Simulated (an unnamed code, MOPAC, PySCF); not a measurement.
## How well does each level of theory give the band gap of cubic BN?

Reference value: 6.2 eV (measured, 300 K, not corrected to a static lattice; as tabulated in arXiv:1206.3780).

Problem. What do PM3 semi-empirical Hartree-Fock (MOPAC), LDA, PBE, PBE-D4, r²SCAN+rVV10, r²SCANh, Hartree–Fock, G0W0@Hartree–Fock, G0W0@PBEsol give, and how far is each from the reference?

Solution. 
| level (code) | value (eV) | cell (Å³/atom) | difference (eV) |
|---|---|---|---|
| PM3 semi-empirical Hartree-Fock (MOPAC) | 10.27 | 6.84 | +4.07 |
| LDA (unnamed code) | 4.36 (indirect) | 5.91 | -1.84 |
| PBE (unnamed code) | 4.47 (indirect) | 5.91 | -1.73 |
| PBE-D4 (unnamed code) | 4.48 (indirect) | 5.87 | -1.72 |
| r²SCAN+rVV10 (unnamed code) | 4.96 (indirect) | 5.86 | -1.24 |
| r²SCANh (unnamed code) | 5.74 (indirect) | 5.91 | -0.46 |
| Hartree–Fock (unnamed code) | 13.72 (indirect) | 5.91 | +7.52 |
| G0W0@Hartree–Fock (PySCF) | 8.20 ± 0.1 | 5.91 | +2.00 |
| G0W0@PBEsol (unnamed code) | 6.40 (indirect) | 5.91 | +0.20 |

Leaving aside PM3 semi-empirical Hartree-Fock (MOPAC) (doubt noted below): Once the reference is moved by up to 0.43 eV (a margin picked here for doubts on the reference and the settings, and for temperature and zero-point motion) and values within 0.03 eV count as equal, the nearest can be G0W0@PBEsol (+0.20 eV) or r²SCANh (-0.46 eV). Farthest off among them: Hartree–Fock (+7.52 eV).

Semilocal Kohn–Sham gaps run low as a rule, and all computed gaps are for a static lattice, while measured ones hold electron–phonon shifts unless said otherwise.  A ± on a computed value is a rough bar: the spread of its extrapolation, a floor set from checks against published values, or a statistical error. PM3 semi-empirical Hartree-Fock (MOPAC): the gap is read on the k mesh or supercell of the run alone and can be too large. PM3 semi-empirical Hartree-Fock (MOPAC): the method was fitted mainly to molecules. PM3 semi-empirical Hartree-Fock (MOPAC): gaps of these semi-empirical methods are Hartree–Fock-like level differences, and their formation enthalpies are fitted 298 K values. Values are at the measured cell; PM3 semi-empirical Hartree-Fock (MOPAC) at the level's own equilibrium cell; PBE-D4 at the level's own relaxed cell; r²SCAN+rVV10 at the level's own relaxed cell. Cutoffs and k meshes differ between the levels. The unnamed code's density-functional and Hartree–Fock values are scalar-relativistic unless marked +SOC, with PAW data made under PBE.

Differences are worked out from the printed values.

The unnamed code is a program for electronic structure.
